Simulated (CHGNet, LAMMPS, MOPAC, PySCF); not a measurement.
**How well does each level of theory give the equilibrium lattice constant a of rock-salt NaI?**

Reference value: 6.409 Å (measured, low temperature, zero-point motion not removed; as tabulated in Doll and Stoll (1998), arXiv:cond-mat/9801031).

Q: What do ionic model joung2008, PM6 semi-empirical Hartree-Fock (MOPAC), CHGNet-r²SCAN, PBE, MP2 give, and how far is each from the reference?

A: 
```json
[
 {"level (code)": "ionic model joung2008 (rigid ions, set for SPC/E water, LAMMPS)", "value (Å)": "6.432", "difference (%)": "+0.36"},
 {"level (code)": "PM6 semi-empirical Hartree-Fock (MOPAC)", "value (Å)": "7.055", "difference (%)": "+10.1"},
 {"level (code)": "CHGNet-r²SCAN", "value (Å)": "6.499", "difference (%)": "+1.40"},
 {"level (code)": "PBE (PySCF)", "value (Å)": "6.549 ± 0.02", "difference (%)": "+2.18"},
 {"level (code)": "MP2 (PySCF)", "value (Å)": "6.369 ± 0.03", "difference (%)": "-0.62"}
]
```

Leaving aside ionic model joung2008 (such potentials are often fitted to it): Of the ranked levels MP2 (-0.62 %) comes nearest. Farthest off among them: PM6 semi-empirical Hartree-Fock (MOPAC) (+10.1 %). Of the ranked levels only MP2 lands within 1 %.

The reference isn't brought to a static lattice, while the calculations are for one, so the differences are not the levels' errors alone. A static lattice is as a rule a little smaller than the measured one.  A ± on a computed value is a rough bar: the spread of its extrapolation, a floor set from checks against published values, or a statistical error. MP2: the Na 2s and 2p electrons are left out of the correlation, and the bar doesn't cover what that changes. PM6 semi-empirical Hartree-Fock (MOPAC): the cell moved over 20 % in volume from its start. PM6 semi-empirical Hartree-Fock (MOPAC): the method was fitted mainly to molecules. PM6 semi-empirical Hartree-Fock (MOPAC): the run uses a supercell at the zone centre in place of a k mesh.

Empirical potentials (ionic model joung2008) are fitted to chosen data: where that held the value shown, agreement is built in, and what lay outside the fit can be far off. Machine-learned potentials (CHGNet-r²SCAN) are trained on DFT data: a solid inside that data is no test of them.

Differences are worked out from the printed values.
